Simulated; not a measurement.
With LDA (plane waves, PAW), K2O in the anti-fluorite structure (Fm-3m) relaxes to a = 6.183 Å. K has 4 nearest neighbours from 2.68 Å (tetrahedral); O has 8 nearest neighbours from 2.68 Å (cubic). Its formation energy from the elements is -1.19 eV/atom, with no fitted shifts.

It is gapped at this level: 2.01 eV (indirect). The valence maximum lies at X and the conduction minimum at Γ. The electron mass is 0.39 mₑ (isotropic).

An equation-of-state fit gives a bulk modulus of 38.0 GPa. The relaxed-ion elastic constants in GPa are C11 = 75.0, C12 = 19.5, C44 = 11.3. The elastic constants imply a Debye temperature near 306 K. Perturbation theory gives ε∞ = 3.23. Letting the ions move raises it to ε0 = 7.87. Born charges are K +1.01, O -2.01 e. The phonon dispersion is stable (no imaginary branch). Without the LO–TO term the highest mode at Γ lies at 234 cm⁻¹.

Measured, for comparison: a (Å) 6.440 [temperature not stated; as given in Syrotyuk, Shved, Condensed Matter Physics (2015), arXiv:1510.06546] against 6.183; ΔH_f (eV/atom) -1.25 [room temperature; 298 K; as given in arXiv:1811.08952] against -1.19. The calculation is for a static lattice.

Symmetry was held in the LDA relaxation. The references are the lowest solids computed at this level, not always the standard phases (solids in place of the gases).

Potentials: the later of the program's two PAW sets.
